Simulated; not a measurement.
**AlH5OSi: a spread of methods and bases**

Aim: run AlH5OSi under a spread of inputs, and see what each costs and gives.

Program: an electronic-structure code, Gaussian basis. Level of theory: the settings change from run to run. These are calculated values, not measurements.

1 further run of the same task is left out (it didn't finish).

## (1) The relaxed structure

An earlier PBE0-D4 in a triple-zeta def2 set relaxation fixed the geometry.

SMILES `[OH][AlH][SiH3]`, 8 atoms, charge 0, spin multiplicity 1.

Atoms are counted from 1 here; the program's logs count them from 0.

Bond lengths: O1–Al2 1.698 Å, O1–H4 0.956 Å, Al2–Si3 2.447 Å, Al2–H5 1.590 Å, Si3–H6 1.492 Å, Si3–H7 1.492 Å, Si3–H8 1.488 Å. Angles: Al2–O1–H4 123.1°, O1–Al2–Si3 116.2°, O1–Al2–H5 118.9°, Si3–Al2–H5 124.9°, Al2–Si3–H6 110.7°, Al2–Si3–H7 110.4°, Al2–Si3–H8 112.9°, H6–Si3–H7 106.7°, H6–Si3–H8 108.0°, H7–Si3–H8 107.9°.

## (2) BHLYP/cc-pVDZ

Set apart from the defaults: density fitting with cc-pVTZ-jkfit, finite nuclei, D4 dispersion.

The input, in.yaml:

```yaml
crystal:
  periodic: [false, false, false]
  atoms:
    - {symbol: O, position_ang: [-1.887980, 0.419995, -0.999354]}
    - {symbol: Al, position_ang: [-0.315737, 0.833493, -0.507868]}
    - {symbol: Si, position_ang: [0.904551, -0.871771, 0.753460]}
    - {symbol: H, position_ang: [-2.450097, 1.008683, -1.501409]}
    - {symbol: H, position_ang: [0.257689, 2.266032, -0.892680]}
    - {symbol: H, position_ang: [1.429347, -0.308526, 2.031286]}
    - {symbol: H, position_ang: [2.086747, -1.347605, -0.022760]}
    - {symbol: H, position_ang: [0.067681, -2.057498, 1.083525]}
basis:
  gaussian: {orbitals: cc-pVDZ, fitting: {mean_field: cc-pVTZ-jkfit}, nuclear_model: gaussian}
hamiltonian: {xc: {name: BHLYP}, dispersion: d4}
output: {forces: true}
```

Launch:

```sh
dft run in.yaml --threads 2 --pin off --events-out ev --progress --plain --max-ram 4352MiB
```

Standard output, cut to the lines that bear on the results:

```text
Functional definition: BHLYP
  name "BHLYP"
  cite "Becke, J. Chem. Phys. 98, 1372 (1993) doi:10.1063/1.464304"
  cite "Becke, Phys. Rev. A 38, 3098 (1988) doi:10.1103/PhysRevA.38.3098"
  cite "Lee, Yang & Parr, Phys. Rev. B 37, 785 (1988) doi:10.1103/PhysRevB.37.785"
[...]
471 factors; integrals over basis functions are off by at most 1.0e-1 eV
[...]
mean field -16602.86001047 eV, -610.1438515619 hartree, gradient 3.2e-5 eV, S^2 0.000000; 0 other end points of the search recorded, 0 dependent functions left out
[...]
reference -16602.86019600 eV, -610.1438583802 hartree; 20, 20 occupied and 55, 55 virtual orbitals, 471 factors
Total energy: -16603.03119659 eV, -610.1501425359 hartree
Atom 0 at    -1.887980     0.419995    -0.999354 Å, force    -0.648646     0.012350    -0.284003 eV/Å
Atom 1 at    -0.315737     0.833493    -0.507868 Å, force     0.626321     0.185695     0.187469 eV/Å
Atom 2 at     0.904551    -0.871771     0.753460 Å, force     0.017184    -0.008762     0.010357 eV/Å
Atom 3 at    -2.450097     1.008683    -1.501409 Å, force     0.043696    -0.133151     0.078065 eV/Å
Atom 4 at     0.257689     2.266032    -0.892680 Å, force    -0.030649    -0.069764     0.017002 eV/Å
Atom 5 at     1.429347    -0.308526     2.031286 Å, force    -0.001880     0.000698     0.001047 eV/Å
Atom 6 at     2.086747    -1.347605    -0.022760 Å, force    -0.001205     0.000553    -0.002219 eV/Å
Atom 7 at     0.067681    -2.057498     1.083525 Å, force    -0.004821     0.012382    -0.007717 eV/Å
Dipole moment:    -0.085898     0.269288    -0.152732 e Å
```

Wall time 0.95 s (2 threads of Arm Neoverse V1, shared host).

Largest force 0.708 eV/Å, dipole 1.54 D.

## (3) revPBE/aug-cc-pVTZ

This run has multiplicity 3, atoms shaken by 0.03 Å, density fitting with def2-universal-jkfit.

The input, in.yaml:

```yaml
crystal:
  periodic: [false, false, false]
  atoms:
    - {symbol: O, position_ang: [-1.908644, 0.420223, -1.043930]}
    - {symbol: Al, position_ang: [-0.265108, 0.863087, -0.525372]}
    - {symbol: Si, position_ang: [0.884359, -0.848295, 0.726463]}
    - {symbol: H, position_ang: [-2.398676, 0.984929, -1.519813]}
    - {symbol: H, position_ang: [0.243029, 2.237072, -0.907364]}
    - {symbol: H, position_ang: [1.451331, -0.305974, 2.034872]}
    - {symbol: H, position_ang: [2.076160, -1.293038, 0.044921]}
    - {symbol: H, position_ang: [0.071285, -1.989719, 1.106651]}
basis:
  gaussian: {orbitals: aug-cc-pVTZ, fitting: {mean_field: def2-universal-jkfit}}
magnetization: {spin_polarized: true, initial_magnetization: 2}
hamiltonian: {xc: {name: revPBE}}
output: {forces: true}
```

Same command.

Standard output, cut to the lines that bear on the results:

```text
Functional definition: revPBE
  name "revPBE"
  cite "Zhang & Yang, Phys. Rev. Lett. 80, 890 (1998) doi:10.1103/PhysRevLett.80.890"
  cite "Perdew, Burke & Ernzerhof, Phys. Rev. Lett. 77, 3865 (1996) doi:10.1103/PhysRevLett.77.3865"
[...]
423 factors; integrals over basis functions are off by at most 1.1e0 eV
[...]
mean field -16597.39386349 eV, -609.9429743656 hartree, gradient 7.9e-6 eV, S^2 2.004278; 8 other end points of the search recorded, 0 dependent functions left out
[...]
reference -16597.39398332 eV, -609.9429787693 hartree; 21, 19 occupied and 240, 242 virtual orbitals, 423 factors
Total energy: -16597.39398332 eV, -609.9429787693 hartree
Atom 0 at    -1.908644     0.420223    -1.043930 Å, force     3.712718    -3.100850     3.135394 eV/Å
Atom 1 at    -0.265108     0.863087    -0.525372 Å, force    -2.274802    -0.833449    -0.607592 eV/Å
Atom 2 at     0.884359    -0.848295     0.726463 Å, force     0.884658     0.193048     1.606505 eV/Å
Atom 3 at    -2.398676     0.984929    -1.519813 Å, force    -3.094172     3.230649    -2.898748 eV/Å
Atom 4 at     0.243029     2.237072    -0.907364 Å, force     0.870230     1.189444    -0.123665 eV/Å
Atom 5 at     1.451331    -0.305974     2.034872 Å, force    -0.163501     0.238533    -0.126272 eV/Å
Atom 6 at     2.076160    -1.293038     0.044921 Å, force     0.958636    -0.397169    -0.833390 eV/Å
Atom 7 at     0.071285    -1.989719     1.106651 Å, force    -0.893765    -0.520206    -0.152232 eV/Å
Dipole moment:     0.195812     0.017114     0.050173 e Å
```

It took 19 s on 2 threads of Arm Neoverse V1, shared host; peak memory 0.56 GiB.

Largest force 5.765 eV/Å, dipole 0.97 D, ⟨S²⟩ 2.004.

## (4) BLYP/cc-pVDZ

Options: charge +1, multiplicity 2, atoms shaken by 0.08 Å.

The input, in.yaml:

```yaml
crystal:
  periodic: [false, false, false]
  atoms:
    - {symbol: O, position_ang: [-1.994782, 0.369421, -0.938034]}
    - {symbol: Al, position_ang: [-0.263216, 0.871634, -0.437492]}
    - {symbol: Si, position_ang: [0.866766, -0.726449, 0.951343]}
    - {symbol: H, position_ang: [-2.397865, 1.022923, -1.360207]}
    - {symbol: H, position_ang: [0.202444, 2.359945, -1.104112]}
    - {symbol: H, position_ang: [1.281206, -0.254227, 2.036464]}
    - {symbol: H, position_ang: [1.996930, -1.400193, -0.187373]}
    - {symbol: H, position_ang: [0.087409, -2.046096, 0.895239]}
basis:
  gaussian: {orbitals: cc-pVDZ}
total_charge: 1
magnetization: {spin_polarized: true, initial_magnetization: 1}
hamiltonian: {xc: {name: BLYP}}
output: {forces: true}
```

Launched as before.

Standard output, cut to the lines that bear on the results:

```text
Functional definition: BLYP
  name "BLYP"
  cite "Becke, Phys. Rev. A 38, 3098 (1988) doi:10.1103/PhysRevA.38.3098"
  cite "Lee, Yang & Parr, Phys. Rev. B 37, 785 (1988) doi:10.1103/PhysRevB.37.785"
[...]
916 factors; their error is unknown
[...]
mean field -16591.89850917 eV, -609.7410238191 hartree, gradient 4.4e-5 eV, S^2 0.756327; 7 other end points of the search recorded, 0 dependent functions left out
[...]
reference -16591.89886432 eV, -609.7410368707 hartree; 20, 19 occupied and 55, 56 virtual orbitals, 916 factors
Total energy: -16591.89886432 eV, -609.7410368707 hartree
Atom 0 at    -1.994782     0.369421    -0.938034 Å, force     5.749582    -4.844012     3.651901 eV/Å
Atom 1 at    -0.263216     0.871634    -0.437492 Å, force    -2.319151     0.705770    -1.598214 eV/Å
Atom 2 at     0.866766    -0.726449     0.951343 Å, force    -0.630945    -5.590563    -6.820931 eV/Å
Atom 3 at    -2.397865     1.022923    -1.360207 Å, force    -4.015852     5.407468    -3.261156 eV/Å
Atom 4 at     0.202444     2.359945    -1.104112 Å, force     0.084562    -0.584986     0.270565 eV/Å
Atom 5 at     1.281206    -0.254227     2.036464 Å, force     2.385331     2.673904     6.148239 eV/Å
Atom 6 at     1.996930    -1.400193    -0.187373 Å, force    -0.950887     1.481730     1.067672 eV/Å
Atom 7 at     0.087409    -2.046096     0.895239 Å, force    -0.302641     0.750689     0.541925 eV/Å
Dipole moment:     0.351848     0.411826     0.022973 e Å
```

It took 3.6 s on 2 threads of Arm Neoverse V1, shared host.

Largest force 8.842 eV/Å, ⟨S²⟩ 0.756.

## (5) CAM-B3LYP/def2-SVP

This run has atoms shaken by 0.03 Å, D3(BJ) with three-body dispersion.

The input, in.yaml:

```yaml
crystal:
  periodic: [false, false, false]
  atoms:
    - {symbol: O, position_ang: [-1.901218, 0.413361, -1.048850]}
    - {symbol: Al, position_ang: [-0.325931, 0.799676, -0.512705]}
    - {symbol: Si, position_ang: [0.880103, -0.890565, 0.705297]}
    - {symbol: H, position_ang: [-2.451949, 0.981253, -1.507685]}
    - {symbol: H, position_ang: [0.233141, 2.279593, -0.889787]}
    - {symbol: H, position_ang: [1.508450, -0.297704, 2.028541]}
    - {symbol: H, position_ang: [2.094967, -1.310942, -0.031355]}
    - {symbol: H, position_ang: [0.041978, -2.101516, 1.084192]}
basis:
  gaussian: {orbitals: def2-SVP}
hamiltonian: {xc: {name: CAM-B3LYP}, dispersion: d3bjatm}
output: {forces: true}
```

Same command.

Standard output, cut to the lines that bear on the results:

```text
Functional definition: CAM-B3LYP
  name "CAM-B3LYP"
  cite "Yanai, Tew & Handy, Chem. Phys. Lett. 393, 51 (2004) doi:10.1016/j.cplett.2004.06.011"
  cite "Iikura, Tsuneda, Yanai & Hirao, J. Chem. Phys. 115, 3540 (2001) doi:10.1063/1.1383587"
  cite "Becke, Phys. Rev. A 38, 3098 (1988) doi:10.1103/PhysRevA.38.3098"
  cite "Lee, Yang & Parr, Phys. Rev. B 37, 785 (1988) doi:10.1103/PhysRevB.37.785"
  cite "Vosko, Wilk & Nusair, Can. J. Phys. 58, 1200 (1980) doi:10.1139/p80-159"
[...]
  # Exact exchange under (alpha + beta erf(omega r))/r, Becke's under what is left of 1/r.
[...]
714 factors; integrals over basis functions are off by at most 1.1e-3 eV
283 factors; integrals over basis functions are off by at most 1.1e-5 eV
[...]
mean field -16597.06296894 eV, -609.9308142153 hartree, gradient 5.5e-5 eV, S^2 0.000000; 0 other end points of the search recorded, 0 dependent functions left out
[...]
reference -16597.06309613 eV, -609.9308188894 hartree; 20, 20 occupied and 55, 55 virtual orbitals, 714 factors
Total energy: -16597.17580316 eV, -609.9349607962 hartree
Atom 0 at    -1.901218     0.413361    -1.048850 Å, force     2.007035    -1.744322     1.571787 eV/Å
Atom 1 at    -0.325931     0.799676    -0.512705 Å, force    -0.171932     0.604797    -0.324569 eV/Å
Atom 2 at     0.880103    -0.890565     0.705297 Å, force     0.398900     0.065008     1.477044 eV/Å
Atom 3 at    -2.451949     0.981253    -1.507685 Å, force    -1.836972     1.779446    -1.499932 eV/Å
Atom 4 at     0.233141     2.279593    -0.889787 Å, force    -0.128490    -0.484201     0.151998 eV/Å
Atom 5 at     1.508450    -0.297704     2.028541 Å, force    -0.662992    -0.415222    -0.963640 eV/Å
Atom 6 at     2.094967    -1.310942    -0.031355 Å, force     0.065686    -0.204794    -0.244471 eV/Å
Atom 7 at     0.041978    -2.101516     1.084192 Å, force     0.328765     0.399287    -0.168216 eV/Å
Dipole moment:    -0.138734     0.213826    -0.167685 e Å
```

It took 1.5 s on 2 threads of Arm Neoverse V1, shared host.

Largest force 3.089 eV/Å, dipole 1.47 D.

## (6) B3LYP5/ANO-RCC-VTZP

Set apart from the defaults: multiplicity 3, restricted open-shell orbitals, atoms shaken by 0.03 Å, high accuracy.

The input, in.yaml:

```yaml
crystal:
  periodic: [false, false, false]
  atoms:
    - {symbol: O, position_ang: [-1.876870, 0.414974, -1.007480]}
    - {symbol: Al, position_ang: [-0.295573, 0.841164, -0.435758]}
    - {symbol: Si, position_ang: [0.869806, -0.887414, 0.734730]}
    - {symbol: H, position_ang: [-2.442020, 0.965096, -1.463507]}
    - {symbol: H, position_ang: [0.258203, 2.256422, -0.896010]}
    - {symbol: H, position_ang: [1.435722, -0.265561, 1.981697]}
    - {symbol: H, position_ang: [2.101369, -1.350033, -0.024689]}
    - {symbol: H, position_ang: [0.076319, -2.081864, 1.084166]}
basis:
  gaussian: {orbitals: ANO-RCC-VTZP}
magnetization: {spin_polarized: false, initial_magnetization: 2}
hamiltonian: {xc: {name: B3LYP5}}
accuracy: high
output: {forces: true}
```

Same command.

Standard output, cut to the lines that bear on the results:

```text
Functional definition: B3LYP5
  name "B3LYP5"
  cite "Stephens, Devlin, Chabalowski & Frisch, J. Phys. Chem. 98, 11623 (1994) doi:10.1021/j100096a001"
  cite "Becke, Phys. Rev. A 38, 3098 (1988) doi:10.1103/PhysRevA.38.3098"
  cite "Lee, Yang & Parr, Phys. Rev. B 37, 785 (1988) doi:10.1103/PhysRevB.37.785"
  cite "Vosko, Wilk & Nusair, Can. J. Phys. 58, 1200 (1980) doi:10.1139/p80-159"
[...]
3131 factors; integrals over basis functions are off by at most 3.2e-9 eV
[...]
mean field -16628.68572604 eV, -611.0929291041 hartree, gradient 4.4e-8 eV, S^2 2.000000; 2 other end points of the search recorded, 0 dependent functions left out
[...]
reference -16628.68577665 eV, -611.0929309638 hartree; 21, 19 occupied and 147, 149 virtual orbitals, 3131 factors
Total energy: -16628.68577665 eV, -611.0929309638 hartree
Relativity: scalar
Atom 0 at    -1.876870     0.414974    -1.007480 Å, force     2.311338    -1.746580     1.495985 eV/Å
Atom 1 at    -0.295573     0.841164    -0.435758 Å, force    -1.972077     0.831895    -0.537580 eV/Å
Atom 2 at     0.869806    -0.887414     0.734730 Å, force     1.847583    -0.908774     0.719622 eV/Å
Atom 3 at    -2.442020     0.965096    -1.463507 Å, force    -1.840519     1.632136    -1.414216 eV/Å
Atom 4 at     0.258203     2.256422    -0.896010 Å, force     0.540856    -0.118309     0.106615 eV/Å
Atom 5 at     1.435722    -0.265561     1.981697 Å, force    -0.179513     0.100778    -0.204164 eV/Å
Atom 6 at     2.101369    -1.350033    -0.024689 Å, force    -0.247813     0.028793     0.047752 eV/Å
Atom 7 at     0.076319    -2.081864     1.084166 Å, force    -0.459855     0.180059    -0.214015 eV/Å
Dipole moment:     0.207673    -0.011819     0.049479 e Å
```

Run time: 3.1 min. Hardware: 2 threads of Arm Neoverse V1, shared host; peak memory 1.1 GiB.

Largest force 3.260 eV/Å, dipole 1.03 D.

(Continued in part 2 of 2.)
